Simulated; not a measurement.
# Property card for NbCr$_{2}$

NbCr2:
```
NbCr2
1.0
    0.00000     3.45687     3.45687
    3.45687     0.00000     3.45687
    3.45687     3.45687     0.00000
Nb Cr
2 4
Direct
  0.50000   0.50000   0.50000
  0.75000   0.75000   0.75000
  0.12500   0.12500   0.12500
  0.62500   0.12500   0.12500
  0.12500   0.12500   0.62500
  0.12500   0.62500   0.12500
```

Space group Fd-3m (No. 227), cubic Laves (MgCu2 type); conventional cell a = b = c = 6.914 Å, α = β = γ = 90.00°.

Method: r²SCAN in a plane-wave PAW code. The cell and atoms are relaxed at this level. Other levels are named where they apply.

**Cell and energy**

- Volume per atom: 13.77 Å³
- Density: 7.91 g/cm³
- Formation energy from the elements (no fitted shifts): 0.15 eV/atom

**Electronic structure**

* **Electronic character**: metallic (no gap)
* **Density of states at the Fermi level**: 1.0 states/eV per atom (mean over ±0.08 eV)
* **Gap with spin–orbit coupling**: none (metallic)

**Magnetism**

- Magnetic order = non-magnetic (starting moments vanished)

**Mechanics**

- Bulk modulus (Birch–Murnaghan fit): 242 GPa
- Pressure derivative B′: 4.0

**Charges**

- Bader charges = Nb +0.79, Cr -0.40 e

Measured values beside these (the calculation is for a static lattice, so differences also hold thermal and zero-point effects unless the basis says static lattice):

| quantity | measured | r²SCAN | basis and source |
|---|---|---|---|
| ΔH_f (eV/atom) | -0.03 | 0.15 | room temperature; 298 K; as given in Amanda Wang, Ryan Kingsbury, Matthew McDermott et al., Scientific Reports (2021), doi:10.1038/s41598-021-94550-5 |

The workflow started from an entry of the Crystallography Open Database (COD). Its standing as an ambient phase is unchecked. The r²SCAN relaxation kept the symmetry of its start; whether a distortion lowers the energy is not shown. The workflow began spin-polarised and lost its moments. Its formation energy is positive at this level, so the cell may be metastable or incomplete. The references are the lowest solids computed at this level, not always the standard phases. Scalar-relativistic: spin–orbit coupling is off unless named, which matters more the heavier the elements.

Potentials: the later of the program's two PAW sets.
